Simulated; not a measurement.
With plane-wave PAW PBEsol, Au in the fcc (Cu type) structure (Fm-3m) relaxes to a = 4.082 Å. Au has 12 nearest neighbours from 2.89 Å (cuboctahedral).

Electronic character: metallic (no gap).

Measured, for comparison: a (Å) 4.062 [static lattice; 0 K; as given in Daniel Mejia-Rodriguez, S. B. Trickey, Physical review. B. (2018), arXiv:1807.09216] against 4.082. The calculation is for a static lattice.

The PBEsol relaxation kept the symmetry of its start. Scalar-relativistic: spin–orbit coupling is off unless named, which matters more the heavier the elements.

Potentials: the later of the program's two PAW sets.
